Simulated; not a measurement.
# CH₄SSi: single points with varied inputs

Aim: run CH₄SSi under a spread of inputs, and see what each costs and gives.

Program: an electronic-structure code, Gaussian basis. Level of theory: the settings change from run to run. These are calculated values, not measurements.

### Step 1. The geometry

An earlier PBE0-D4 in a triple-zeta def2 set relaxation fixed the geometry.

7 atoms, charge 0, spin multiplicity 1.

Atoms are counted from 1 here; the program's logs count them from 0.

Bond lengths: Si1–C2 1.881 Å, Si1–H4 1.480 Å, Si1–H5 1.488 Å, Si1–H6 1.488 Å, C2–S3 1.611 Å, C2–H7 1.095 Å. Angles: C2–Si1–H4 109.6°, C2–Si1–H5 108.6°, C2–Si1–H6 108.6°, H4–Si1–H5 110.9°, H4–Si1–H6 110.9°, H5–Si1–H6 108.1°, Si1–C2–S3 123.9°, Si1–C2–H7 117.6°, S3–C2–H7 118.5°.

Coordinates:

```xyz
7

Si   -0.68994    0.27822   -0.27241
C     0.98847   -0.30715    0.34156
S     1.30459   -1.82408    0.78135
H    -1.63866   -0.85762   -0.28160
H    -0.52536    0.84451   -1.63877
H    -1.17123    1.36497    0.62310
H     1.79333    0.43306    0.40106
```

### Step 2. PBE0-DH/STO-3G

This run has atoms shaken by 0.15 Å, the search for lower states set to full.

Contents of in.yaml:

```yaml
crystal:
  periodic: [false, false, false]
  atoms:
    - {symbol: Si, position_ang: [-0.587811, 0.062738, -0.249525]}
    - {symbol: C, position_ang: [0.989220, -0.163212, 0.367893]}
    - {symbol: S, position_ang: [0.929709, -1.916404, 0.629830]}
    - {symbol: H, position_ang: [-1.534999, -0.734092, -0.429354]}
    - {symbol: H, position_ang: [-0.482923, 0.866197, -1.676013]}
    - {symbol: H, position_ang: [-1.052145, 0.922859, 0.712824]}
    - {symbol: H, position_ang: [1.747784, 0.640084, 0.688622]}
basis:
  gaussian: {orbitals: STO-3G}
hamiltonian: {xc: {name: PBE0-DH}}
scf: {lower_state_search: full}
```

Command:

```console
dft run in.yaml --threads 2 --pin off --events-out ev --progress --plain --max-ram 4352MiB
```

Log:

```text
Functional definition: PBE0-DH
  name "PBE0-DH"
  cite "Brémond & Adamo, J. Chem. Phys. 135, 024106 (2011) doi:10.1063/1.3604569"
  cite "Perdew, Burke & Ernzerhof, Phys. Rev. Lett. 77, 3865 (1996) doi:10.1103/PhysRevLett.77.3865"
  parameter a = 1/2
  parameter c = 1/8
  exchange = (1 - a)*pbe_x + a*exact_x
  correlation = (1 - c)*pbe_c + c*(mp2_os + mp2_ss)
316 factors; integrals over basis functions are off by at most 3.9e-5 eV
mean field evaluation 1: about -19574.5174 eV, gradient 2.1e1 eV
mean field evaluation 2: about -19574.5165 eV, gradient 2.1e1 eV
mean field evaluation 4: about -19576.3115 eV, gradient 2.3e0 eV
mean field evaluation 8: about -19576.3322 eV, gradient 4.8e-2 eV
mean field evaluation 16: about -19576.3323 eV, gradient 2.6e-6 eV
mean field -19576.33225360 eV, -719.4169410052 hartree, gradient 2.6e-6 eV, S^2 0.000000; 0 other end points of the search recorded, 0 dependent functions left out; unrestricted orbitals would lower it
11 core orbitals not correlated: weight in the atoms' cores, before any rotation towards them, 0.999 or more for the frozen orbitals, at most 0.000 for the correlated occupied ones
reference -19576.33226202 eV, -719.4169413147 hartree; 9, 9 occupied and 7, 7 virtual orbitals, 316 factors
second order -6.33096293 eV of doubles, -0.00000000 eV of singles
Total energy: -19577.12363239 eV, -719.4460236393 hartree
```

Wall time 0.6 s (2 threads of Arm Neoverse V1, shared host).

### Step 3. B2PLYP/STO-3G

Options: a grid of angular degree 11, high accuracy.

Contents of in.yaml:

```yaml
crystal:
  periodic: [false, false, false]
  atoms:
    - {symbol: Si, position_ang: [-0.689943, 0.278217, -0.272410]}
    - {symbol: C, position_ang: [0.988465, -0.307151, 0.341563]}
    - {symbol: S, position_ang: [1.304588, -1.824077, 0.781352]}
    - {symbol: H, position_ang: [-1.638658, -0.857623, -0.281600]}
    - {symbol: H, position_ang: [-0.525356, 0.844506, -1.638768]}
    - {symbol: H, position_ang: [-1.171229, 1.364973, 0.623102]}
    - {symbol: H, position_ang: [1.793334, 0.433055, 0.401062]}
basis:
  gaussian: {orbitals: STO-3G, final_grid: {core_spheres: 5, valence_spheres: 4, degree: 11}}
hamiltonian: {xc: {name: B2PLYP}}
accuracy: high
```

Same command.

Log:

```text
Functional definition: B2PLYP
  name "B2PLYP"
  cite "Grimme, J. Chem. Phys. 124, 034108 (2006) doi:10.1063/1.2148954"
  cite "Becke, Phys. Rev. A 38, 3098 (1988) doi:10.1103/PhysRevA.38.3098"
  cite "Lee, Yang & Parr, Phys. Rev. B 37, 785 (1988) doi:10.1103/PhysRevB.37.785"
  parameter a = 0.53
  parameter c = 0.27
  exchange = (1 - a)*b88_x + a*exact_x
  correlation = (1 - c)*lyp_c + c*(mp2_os + mp2_ss)
508 factors; integrals over basis functions are off by at most 2.3e-8 eV
mean field evaluation 1: about -19576.6480 eV, gradient 1.9e1 eV
mean field evaluation 2: about -19576.6338 eV, gradient 1.9e1 eV
mean field evaluation 4: about -19578.0352 eV, gradient 1.9e0 eV
mean field evaluation 8: about -19578.0484 eV, gradient 2.0e-2 eV
mean field evaluation 16: about -19578.0484 eV, gradient 2.4e-7 eV
mean field -19578.04842581 eV, -719.4800091706 hartree, gradient 3.2e-8 eV, S^2 0.000000; 0 other end points of the search recorded, 0 dependent functions left out; unrestricted orbitals would lower it
11 core orbitals not correlated: weight in the atoms' cores, before any rotation towards them, 1.000 or more for the frozen orbitals, at most 0.000 for the correlated occupied ones
reference -19578.04842854 eV, -719.4800092710 hartree; 9, 9 occupied and 7, 7 virtual orbitals, 508 factors
second order -5.34736897 eV of doubles, -0.00000000 eV of singles
Total energy: -19579.49221816 eV, -719.5330675610 hartree
```

Wall time 0.3 s (2 threads of Arm Neoverse V1, shared host).

### Step 4. PBE0-DH/def2-mTZVP

Options: atoms shaken by 0.08 Å, a grid of angular degree 47.

Contents of in.yaml:

```yaml
crystal:
  periodic: [false, false, false]
  atoms:
    - {symbol: Si, position_ang: [-0.628930, 0.382863, -0.210228]}
    - {symbol: C, position_ang: [1.002880, -0.268572, 0.165428]}
    - {symbol: S, position_ang: [1.292592, -1.731790, 0.864266]}
    - {symbol: H, position_ang: [-1.632732, -0.787248, -0.203931]}
    - {symbol: H, position_ang: [-0.547438, 0.843453, -1.577805]}
    - {symbol: H, position_ang: [-1.243199, 1.362231, 0.640957]}
    - {symbol: H, position_ang: [2.038931, 0.435862, 0.303002]}
basis:
  gaussian: {orbitals: def2-mTZVP, final_grid: {core_spheres: 20, valence_spheres: 16, degree: 47}}
hamiltonian: {xc: {name: PBE0-DH}}
```

Launched as before.

Log:

```text
Functional definition: PBE0-DH
  name "PBE0-DH"
  cite "Brémond & Adamo, J. Chem. Phys. 135, 024106 (2011) doi:10.1063/1.3604569"
  cite "Perdew, Burke & Ernzerhof, Phys. Rev. Lett. 77, 3865 (1996) doi:10.1103/PhysRevLett.77.3865"
  parameter a = 1/2
  parameter c = 1/8
  exchange = (1 - a)*pbe_x + a*exact_x
  correlation = (1 - c)*pbe_c + c*(mp2_os + mp2_ss)
695 factors; integrals over basis functions are off by at most 1.1e-3 eV
mean field evaluation 1: about -19800.8694 eV, gradient 2.2e1 eV
mean field evaluation 2: about -19800.8677 eV, gradient 2.2e1 eV
mean field evaluation 4: about -19802.0069 eV, gradient 4.3e0 eV
mean field evaluation 8: about -19802.0585 eV, gradient 3.3e-2 eV
mean field evaluation 16: about -19802.0585 eV, gradient 4.7e-5 eV
mean field -19802.05853553 eV, -727.7122288635 hartree, gradient 3.2e-6 eV, S^2 0.000000; 0 other end points of the search recorded, 0 dependent functions left out
11 core orbitals not correlated: weight in the atoms' cores, before any rotation towards them, 1.000 or more for the frozen orbitals, at most 0.000 for the correlated occupied ones
reference -19802.05855444 eV, -727.7122295581 hartree; 9, 9 occupied and 55, 55 virtual orbitals, 695 factors
second order -12.29036236 eV of doubles, -0.00000000 eV of singles
Total energy: -19803.59484973 eV, -727.7686873689 hartree
```

It took 2.3 s on 2 threads of Arm Neoverse V1, shared host.

### Step 5. SVWN5/aug-pcseg-2

Options: charge -1, multiplicity 2, atoms shaken by 0.03 Å.

Contents of in.yaml:

```yaml
crystal:
  periodic: [false, false, false]
  atoms:
    - {symbol: Si, position_ang: [-0.705814, 0.313080, -0.294064]}
    - {symbol: C, position_ang: [0.985609, -0.334131, 0.351543]}
    - {symbol: S, position_ang: [1.335625, -1.812221, 0.795471]}
    - {symbol: H, position_ang: [-1.633064, -0.877009, -0.339116]}
    - {symbol: H, position_ang: [-0.471539, 0.877837, -1.667465]}
    - {symbol: H, position_ang: [-1.145424, 1.329927, 0.667348]}
    - {symbol: H, position_ang: [1.807983, 0.442790, 0.443656]}
basis:
  gaussian: {orbitals: aug-pcseg-2}
total_charge: -1
magnetization: {spin_polarized: true, initial_magnetization: 1}
hamiltonian: {xc: {name: SVWN5}}
output: {forces: true}
```

Same command.

Log:

```text
Functional definition: SVWN5
  name "SVWN5"
  cite "Dirac, Proc. Camb. Phil. Soc. 26, 376 (1930) doi:10.1017/S0305004100016108"
  cite "Slater, Phys. Rev. 81, 385 (1951) doi:10.1103/PhysRev.81.385"
  cite "Vosko, Wilk & Nusair, Can. J. Phys. 58, 1200 (1980) doi:10.1139/p80-159"
  exchange = slater_x
  correlation = vwn5_c
1108 factors; their error is unknown
mean field evaluation 1: about -19732.0088 eV, gradient 3.2e1 eV
mean field evaluation 2: about -19698.9096 eV, gradient 7.1e1 eV
mean field evaluation 4: about -19736.9030 eV, gradient 6.0e0 eV
mean field evaluation 8: about -19737.0986 eV, gradient 1.7e-1 eV
mean field evaluation 16: about -19737.0718 eV, gradient 7.8e-4 eV
mean field evaluation 32: about -19737.0718 eV, gradient 3.9e-6 eV
mean field evaluation 64: about -19736.5084 eV, gradient 6.6e0 eV
mean field evaluation 96: about -19736.1208 eV, gradient 2.6e0 eV
mean field -19737.07184609 eV, -725.3240120759 hartree, gradient 1.8e-7 eV, S^2 0.751814; 10 other end points of the search recorded, 0 dependent functions left out
the calculation of the forces begins
reference -19737.07189999 eV, -725.3240140569 hartree; 21, 20 occupied and 217, 218 virtual orbitals, 1108 factors
Total energy: -19737.07189999 eV, -725.3240140569 hartree
Atom 0 at    -0.705814     0.313080    -0.294064 Å, force     2.645852    -1.628196     0.590478 eV/Å
Atom 1 at     0.985609    -0.334131     0.351543 Å, force    -1.385187     4.445543    -1.399603 eV/Å
Atom 2 at     1.335625    -1.812221     0.795471 Å, force     0.727027    -3.890727     1.093942 eV/Å
Atom 3 at    -1.633064    -0.877009    -0.339116 Å, force    -0.143094     0.277364    -0.076900 eV/Å
Atom 4 at    -0.471539     0.877837    -1.667465 Å, force    -0.452084     0.311804    -0.170256 eV/Å
Atom 5 at    -1.145424     1.329927     0.667348 Å, force    -0.668494     0.716806     0.153818 eV/Å
Atom 6 at     1.807983     0.442790     0.443656 Å, force    -0.724019    -0.232594    -0.191479 eV/Å
Dipole moment:    -0.324327     0.515657    -0.189406 e Å
```

Run time: 23 s. Hardware: 2 threads of Arm Neoverse V1, shared host; peak memory 0.85 GiB.

Largest force 4.862 eV/Å, ⟨S²⟩ 0.752.

### Step 6. SVWN5/aug-cc-pVTZ

Set apart from the defaults: a grid of angular degree 23.

Contents of in.yaml:

```yaml
crystal:
  periodic: [false, false, false]
  atoms:
    - {symbol: Si, position_ang: [-0.689943, 0.278217, -0.272410]}
    - {symbol: C, position_ang: [0.988465, -0.307151, 0.341563]}
    - {symbol: S, position_ang: [1.304588, -1.824077, 0.781352]}
    - {symbol: H, position_ang: [-1.638658, -0.857623, -0.281600]}
    - {symbol: H, position_ang: [-0.525356, 0.844506, -1.638768]}
    - {symbol: H, position_ang: [-1.171229, 1.364973, 0.623102]}
    - {symbol: H, position_ang: [1.793334, 0.433055, 0.401062]}
basis:
  gaussian: {orbitals: aug-cc-pVTZ, final_grid: {core_spheres: 8, valence_spheres: 7, degree: 23}}
hamiltonian: {xc: {name: SVWN5}}
output: {forces: true}
```

Same command.

Log:

```text
Functional definition: SVWN5
  name "SVWN5"
  cite "Dirac, Proc. Camb. Phil. Soc. 26, 376 (1930) doi:10.1017/S0305004100016108"
  cite "Slater, Phys. Rev. 81, 385 (1951) doi:10.1103/PhysRev.81.385"
  cite "Vosko, Wilk & Nusair, Can. J. Phys. 58, 1200 (1980) doi:10.1139/p80-159"
  exchange = slater_x
  correlation = vwn5_c
1124 factors; their error is unknown
mean field evaluation 1: about -19724.2471 eV, gradient 6.9e1 eV
mean field evaluation 2: about -19685.7373 eV, gradient 1.2e2 eV
mean field evaluation 4: about -19735.8306 eV, gradient 7.4e0 eV
mean field evaluation 8: about -19735.9627 eV, gradient 1.9e-1 eV
mean field evaluation 16: about -19735.9627 eV, gradient 6.4e-5 eV
mean field -19735.96271762 eV, -725.2832523565 hartree, gradient 6.4e-5 eV, S^2 0.000000; 1 other end points of the search recorded, 0 dependent functions left out
the calculation of the forces begins
reference -19735.96278887 eV, -725.2832549750 hartree; 20, 20 occupied and 218, 218 virtual orbitals, 1124 factors
Total energy: -19735.96278887 eV, -725.2832549750 hartree
Atom 0 at    -0.689943     0.278217    -0.272410 Å, force     0.314978    -0.129192     0.119518 eV/Å
Atom 1 at     0.988465    -0.307151     0.341563 Å, force    -0.408620     0.077014    -0.133542 eV/Å
Atom 2 at     1.304588    -1.824077     0.781352 Å, force     0.034985    -0.257276     0.069017 eV/Å
Atom 3 at    -1.638658    -0.857623    -0.281600 Å, force    -0.125537    -0.179096     0.004838 eV/Å
Atom 4 at    -0.525356     0.844506    -1.638768 Å, force     0.022756     0.095327    -0.186696 eV/Å
Atom 5 at    -1.171229     1.364973     0.623102 Å, force    -0.063088     0.165581     0.115525 eV/Å
Atom 6 at     1.793334     0.433055     0.401062 Å, force     0.224527     0.227643     0.011340 eV/Å
Dipole moment:    -0.069894     0.303646    -0.089917 e Å
```

It took 2.2 s on 2 threads of Arm Neoverse V1, shared host.

Largest force 0.437 eV/Å, dipole 1.56 D.

(Continued in part 2 of 2.)
